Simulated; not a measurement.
## Property card for HfO$_{2}$

HfO2:
```xyz
12
Lattice="5.1619 0.0000 0.0000 0.0000 5.2122 0.0000 -0.8985 0.0000 5.2769" Properties=species:S:1:pos:R:3 pbc="T T T"
Hf     0.7869     2.3826     3.7381
Hf     3.4766     2.8296     1.5388
Hf     3.0273     4.9887     4.1773
Hf     1.2361     0.2235     1.0997
O      1.4411     3.8717     5.1537
O      2.8223     1.3405     0.1233
O      2.3730     1.2656     2.7618
O      1.8904     3.9466     2.5152
O      0.0332     1.7125     1.8391
O      4.2302     3.4997     3.4378
O      4.6795     4.3186     0.7994
O     -0.4160     0.8936     4.4776
```

Space group P2_1/c (No. 14); conventional cell a = 5.162 Å, b = 5.212 Å, c = 5.353 Å, α = 90.00°, β = 99.66°, γ = 90.00°.

Method: PBE (plane waves, PAW). Structure relaxed to zero pressure with the same functional. Other levels are named where they apply.

Cell and energy:

* **Volume per atom**: 11.83 Å³
* **Density**: 9.85 g/cm³
* **Formation energy from the elements (no fitted shifts)**: -3.44 eV/atom

Electronic structure:

* **Band gap**: 4.04 eV (indirect)
* **Valence-band maximum**: at Γ
* **Conduction-band minimum**: at Y2 (k = 0.500, 0.000, 0.000 in fractions of the reciprocal vectors)
* **Smallest direct gap on the standard path**: 4.13 eV
* **Electron effective mass**: 1.1, 1.1, 4.5 mₑ (principal values)
* **Electron effective mass with spin–orbit coupling**: 1.1, 1.1, 4.7 mₑ (principal values)
* **Hole effective mass**: 1.7 along z (mₑ)
* **Hole effective mass with spin–orbit coupling**: 1.7, 2.4, 8.0 mₑ (principal values)
* **Gap with spin–orbit coupling**: 4.04 eV

Measured values beside these (the calculation is for a static lattice, so differences also hold thermal and zero-point effects unless the basis says static lattice):

| quantity | measured | PBE | basis and source |
|---|---|---|---|
| gap (eV) | 5.70 | 4.04 (4.04 with spin–orbit coupling) | temperature not stated; as given in Kamal Choudhary, Qin Zhang, Andrew C.E. Reid et al., Scientific Data (2018), arXiv:1804.01032 |

Symmetry was held in the PBE relaxation. The run is not spin-polarised. The references are the lowest solids computed at this level, not always the standard phases (solids in place of the gases). Spin–orbit coupling is left out wherever it is not named.

Potentials: the earlier of the program's two PAW sets.
